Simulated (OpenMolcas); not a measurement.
# ClF (chlorine monofluoride) at HF/aug-cc-pVTZ

We compute the energy of ClF (chlorine monofluoride). 

The calculation is run with OpenMolcas 26.06.

9 further runs of the same task are left out: 9 set aside as unsound or not needed.

**The experiment to reproduce.**

From NIST CCCBDB, for the gas: dipole moment 0.88 D.

How close the calculation comes is told below.

## 1. The molecule

ClF has 2 atoms, charge 0, and is taken as a singlet. SMILES: `FCl`. The shape is that of a PBE0-D4/def2-TZVP optimisation.

Bond lengths: F1–Cl2 1.620 Å.

## 2. The energy at HF/aug-cc-pVTZ

File job.inp:

```
* ClF Hartree-Fock
&GATEWAY
BasLib = $CurrDir
Coord
2
bohr
F      0.00000000     0.00000000     0.05912953
Cl     0.00000000     0.00000000     3.11986224
Basis = aug-cc-pVTZ
Group = NoSym
&SEWARD
&SCF
Thresholds = 1e-11 1e-08 1e-08 1e-07
PrOrbitals = 1 1
```

The basis set aug-cc-pVTZ is read from a file made from the Basis Set Exchange's data (not shown).

The run is started by

```bash
export MOLCAS_MEM=1860
pymolcas job.inp > job.log
```

Log:

```text
--- Start Module: gateway ---
[...]
--- Stop Module: gateway /rc=_RC_ALL_IS_WELL_ ---
--- Start Module: seward ---
[...]
      Basis functions           96
--- Stop Module: seward /rc=_RC_ALL_IS_WELL_ ---
[...]
--- Start Module: scf ---
[...]
       Convergence after  13 Iterations
[...]
::    Total SCF energy                               -558.9045905961
[...]
      Total spin, S                                     0.0000000000
[...]
      Total electronic charge=   26.000000
      Total            charge=   -0.000000
[...]
      Dipole Moment (debye):
      Origin of the operator (angstrom)=    0.0000    0.0000    1.0808
                   X= -5.7068E-17               Y= -1.4703E-15               Z=  1.0836E+00           Total=  1.0836E+00
      Quadrupole Moment (debye*angstrom):
[...]
--- Stop Module: scf /rc=_RC_ALL_IS_WELL_ ---
[...]
```

Run time: 4.8 s. Hardware: 1 thread of Arm Neoverse V1, shared host; peak memory 0.53 GiB.

## 3. What came out

At HF/aug-cc-pVTZ:

| quantity | value |
| --- | --- |
| total energy | -558.90459 Eh |
| dipole moment | 1.08 D |
| HOMO energy | -13.40 eV |
| LUMO energy | 1.08 eV |
| HOMO–LUMO gap | 14.49 eV |

The measured dipole moment is 0.88 D (NIST CCCBDB); the computed value is 0.20 D (23 %) too high.
